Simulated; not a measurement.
With PBE (plane waves, PAW), AlRu in the CsCl type structure (Pm-3m) relaxes to a = 3.004 Å. Against the elements it lies at -0.64 eV/atom, with no fitted shifts.

Electronic character: metallic (no gap). Gap from PBE with spin–orbit coupling: none (metallic).

The bulk modulus is 203 GPa.

Measured, for comparison: ΔH_f (eV/atom) -0.64 [room temperature; 298 K; as given in Amanda Wang, Ryan Kingsbury, Matthew McDermott et al., Scientific Reports (2021), doi:10.1038/s41598-021-94550-5] against -0.64. The calculation is for a static lattice.

The PBE relaxation kept the symmetry of its start. The run is not spin-polarised. The references are the lowest solids computed at this level, not always the standard phases. Scalar-relativistic: spin–orbit coupling is off unless named, which matters more the heavier the elements.

Potentials: the earlier of the program's two PAW sets.
